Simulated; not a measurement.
With plane-wave PAW r²SCAN+D4, Tl in the hcp (Mg type) structure (P6_3/mmc) relaxes to a = 3.501 Å, c = 5.574 Å. Tl has 12 nearest neighbours from 3.44 Å (anticuboctahedral).

Electronic character: metallic (no gap).

Measured, for comparison: V (Å³/atom) 27.99 [static lattice; 0 K; as given in K. Lejaeghere, V. Van Speybroeck, G. Van Oost et al., Critical reviews in solid state and materials sciences (2013), arXiv:1204.2733] against 29.58. The calculation is for a static lattice.

Symmetry was held in the r²SCAN+D4 relaxation. The pairwise dispersion correction was not fitted to metals. Axis ratios of metals converge slowly with the k-mesh, so a and c are less sure than the volume. Spin–orbit coupling is left out wherever it is not named.

Potentials: the earlier of the program's two PAW sets. The files were generated under PBE; for other functionals the program regenerates the frozen cores, and for LDA and PBEsol the local potential too.
